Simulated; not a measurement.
Pressure gauges and gaskets: equation-of-state parameters at work

Bulk modulus and its pressure derivative give the pressure that a small compression needs; a soft, simple solid makes a sensitive pressure gauge, a stiff one a good anvil or seat.

bcc W serves as the reference. Hydrostatic compression by 3 % of the volume (V₀/V = 1.0309), no change of phase.

**Data**

Computed with a plane-wave PAW program, with an older set of its potentials. B₀, B₀′: PBE, Birch–Murnaghan fit of energy against volume; volume per atom: PBE, relaxed cell.

Definitions used: linear estimate = B₀ × compression; P = (B₀/B₀′)[(V₀/V)^B₀′ − 1]; modulus under load = B₀ + B₀′P; relative pressure = P/P_ref.

| crystal | B₀ (GPa) | B₀′ | V (Å³/atom) | measured B₀ (GPa) | linear estimate (GPa) | Murnaghan pressure (GPa) | modulus there (GPa) | pressure (relative) |
|---|---|---|---|---|---|---|---|---|
| bcc Fe | 192 | 5.4 | 11.35 | 174 | 5.8 | 6.350 | 226 | 0.64 |
| fcc Rh | 257 | 5.2 | 14.05 | 271 | 7.7 | 8.474 | 301 | 0.86 |
| hcp Mg | 35.9 | 4.0 | 22.93 | – | 1.1 | 1.162 | 40.5 | 0.118 |
| bcc V | 182 | 3.8 | 13.45 | 161 | 5.5 | 5.872 | 204 | 0.59 |
| bcc W, reference | 304 | 4.3 | 16.14 | – | 9.1 | 9.884 | 347 | 1.00 |

Runs started from generated or typed cells of the structure named: bcc Fe; fcc Rh; hcp Mg; bcc V; bcc W. Magnetic states: bcc Fe ferromagnetic, the lowest of the collinear orders tried. Run without spin polarisation: bcc V. Spin–orbit coupling is left out unless named.

**Worked example**

Worked for bcc V:

linear estimate: 182 × 3/100 = 5.5 GPa; P = (182/3.8) × (1.0309^3.8 − 1) = 5.872 GPa; modulus there: 182 + 3.8 × 5.872 = 204 GPa; relative pressure: 5.872/9.884 = 0.59.

**Result**

By relative pressure (highest first): bcc W (1.00 ± 0.10), fcc Rh (0.86 ± 0.086), bcc Fe (0.64 ± 0.064) ≈ bcc V (0.59 ± 0.060), hcp Mg (0.118 ± 0.012). The ± follows from allowances picked for this note (B₀ 10 %, B₀′ 0.4), carried to first order and added in quadrature, each row's own inputs moving alone; ≈ joins neighbours closer than their two ± added in quadrature. At the edge of that rule, so that a last digit could turn the call: bcc W and fcc Rh.

B₀, computed minus measured: bcc Fe +10 %, fcc Rh −5 %, bcc V +13 %.

**Caveats**

B₀′ is the least certain number of such a fit, often by half a unit. Where several phases of a formula are at hand, those over 0.1 eV/atom above the lowest were not drawn (by r²SCAN where it compared them, else by the largest value; a layered or molecular lowest phase counts only with a dispersion term); other phases could lie lower still. The rows are a sample and no shortlist: familiar crystals first, some related and some not, whatever their agreement with measurement; tables with many equal figures were not kept. Limits of the draw: no layered crystals, B₀′ of 2 to 8; no unfamiliar magnets, and cubic perovskites only if shown or known to be stable. As a rule kept out of such tables: 4f compounds, open-shell compounds run without a Hubbard term, cells found unstable in the tests at hand, cells close to a higher symmetry, and runs set to a pressure or over 12 % in volume from the crystal's fullest run. A dash marks a value that is not given here.

A measured value of the kinds listed is shown where the reference table holds a checked lead value of that kind for the structure, not marked there as doubtful, approximate or recalled, whatever its agreement with ours; values from the Materials Project, the COD, web pages and sources after 2024 are not used, and direct gaps only where our runs find the gap direct. Sources of the measured entries: bcc Fe B₀ (static lattice; corrected for temperature and zero-point phonon effects), fcc Rh B₀ (static lattice; corrected for temperature and zero-point phonon effects), bcc V B₀ (static lattice; corrected for temperature and zero-point phonon effects), as given in Levämäki et al. 2014, arXiv:1402.3671.
